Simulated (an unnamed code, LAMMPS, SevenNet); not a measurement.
## hcp Zn, elastic constant C12

Reference value: 34.8 GPa (measured, 0 K, extrapolated to 0 K; zero-point effects included; as tabulated in Galib et al. (2023), arXiv:2209.08184).

| level (code) | value (GPa) | cell (Å³/atom) | difference (%) |
|---|---|---|---|
| ReaxFF ZnOH (LAMMPS) | 72.0 | 14.69 | +107 |
| SevenNet-0 | 86.5 | 15.47 | +149 |
| SevenNet-l3i5 | 73.8 | 15.48 | +112 |
| LDA (unnamed code) | 58.4 | 13.62 | +68 |
| BLYP (unnamed code) | 39.4 | 18.30 | +13.2 |
| PBE (unnamed code) | 39.0 | 15.24 | +12.1 |
| PBEsol (unnamed code) | 48.2 | 14.22 | +39 |
| revPBE (unnamed code) | 34.4 | 15.76 | -1.1 |
| RPBE (unnamed code) | 33.0 | 15.97 | -5.2 |
| PBE-D3(BJ) (unnamed code) | 46.0 | 14.30 | +32 |
| r²SCAN (unnamed code) | 45.0 | 14.47 | +29 |
| r²SCAN+rVV10 (unnamed code) | 47.5 | 14.21 | +36 |

Leaving aside ReaxFF ZnOH (doubt noted below): Once the reference is moved by up to 5.0 % (a margin picked here for doubts on the reference and the settings, and for temperature and zero-point motion) and values within 1.7 % count as equal, the nearest can be revPBE (-1.1 %), RPBE (-5.2 %) or PBE (+12.1 %). Farthest off among them: SevenNet-0 (+149 %). Within 20 %: BLYP, PBE, revPBE, RPBE.

The reference isn't brought to a static lattice, while the calculations are for one, so the differences are not the levels' errors alone.  ReaxFF ZnOH: the cell has another shape than the first-principles one, perhaps another minimum in the same group. BLYP: the relaxed cell is far too long along c (6.11 Å, against 5.03 Å under PBE), so the layers are barely bound and the small difference in C12 is no sign of a good description. PBE-D3(BJ): the dispersion coefficients are held fixed in the derivatives. Each level is taken at its own relaxed cell. Cutoffs differ between the levels. The unnamed code's density-functional and Hartree–Fock values are scalar-relativistic unless marked +SOC, with PAW data made under PBE.

Empirical potentials (ReaxFF ZnOH) are fitted to chosen data: where that held the value shown, agreement is built in, and what lay outside the fit can be far off. Machine-learned potentials (SevenNet-0, SevenNet-l3i5) are trained on DFT data: a solid inside that data is no test of them.

Differences are worked out from the printed values.

The unnamed code is a first-principles code.
